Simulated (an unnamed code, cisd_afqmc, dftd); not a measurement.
System: NH, charge 0, triplet. NH (SMILES [NH], triplet).
B3LYP-D3(BJ)/def2-TZVP minimum from the unnamed code:
```
N
H 1 1.0419
```
Charge 0, spin multiplicity 3.

Wanted: enthalpy of formation at 298 K (by atomisation, with harmonic B3LYP-D3(BJ) thermal terms and the atoms' measured values of the G2/97 table; no spin-orbit terms), in kcal/mol. UHF or UKS for unpaired electrons; spin-orbit terms are left out. Correlated methods leave the cores frozen. Rows without X2C or -DK are non-relativistic. AFQMC/CISD: phaseless, guided by CISD from CCSD amplitudes; bars are statistical, one sigma. Outlying blocks are dropped, and bars are widened where a walk drifts. Over all cases where full CI ran beside it in this data, AFQMC minus full CI had a median of +0.1 mEh and passed +0.4 mEh in a tenth of the cases. CBS(X,Y): correlation extrapolated as X^-3, Hartree-Fock from the larger set (Q,5: extrapolated as (X+1)exp(-9√X)). A bracket is a step between two methods taken in the basis named. The functionals are non-relativistic, so their misses hold any scalar relativity. Double hybrids freeze cores in their MP2 part. 'core' is core correlation in cc-pwCVTZ, 'X2C' scalar relativity in cc-pVTZ-DK, both at CCSD(T). Full CI freezes restricted core orbitals, also for open shells; the composite that ends in it estimates full CI at the basis-set limit. For partners of very few electrons the exact lower level stands in for a higher one.

Measured: 85.2 kcal/mol, 356.5 kJ/mol (G2/97 table in ASE (Curtiss et al.)).

```csv
level,program,enthalpy of formation at 298 K (kcal/mol),error against that value
r2SCANh-D4/def2-TZVPD,unnamed code + dftd4,85.8,0.6
B2GP-PLYP/def2-TZVPD,unnamed code,86.8,1.6
MP2/cc-pVDZ,unnamed code,100.3,15.1
MP2/cc-pV5Z,unnamed code,89.4,4.2
CCSD/cc-pVDZ,unnamed code,98.0,12.8
CCSD/cc-pVQZ,unnamed code,88.4,3.2
CCSD/cc-pV5Z,unnamed code,87.7,2.5
CCSDT(Q)/cc-pVDZ,unnamed code,97.3,12.1
CCSDTQ/cc-pVDZ,unnamed code,97.3,12.1
"CCSD(T)/CBS(cc-pVQZ,cc-pV5Z) + [AFQMC/CISD - CCSD(T)]/cc-pVQZ + core + X2C",unnamed code + cisd_afqmc,85.8 ± 0.1,0.6
"CCSD(T)/CBS(cc-pVQZ,cc-pV5Z) + [CCSDT(Q) - CCSD(T)]/cc-pV5Z + [CCSDTQ - CCSDT(Q)]/cc-pVDZ + core + X2C",unnamed code,85.8,0.6
"CCSD(T)/CBS(cc-pVQZ,cc-pV5Z) + [CCSDT(Q) - CCSD(T)]/cc-pV5Z + [FCI - CCSDT(Q)]/cc-pVTZ + core + X2C",unnamed code,85.7,0.5
```
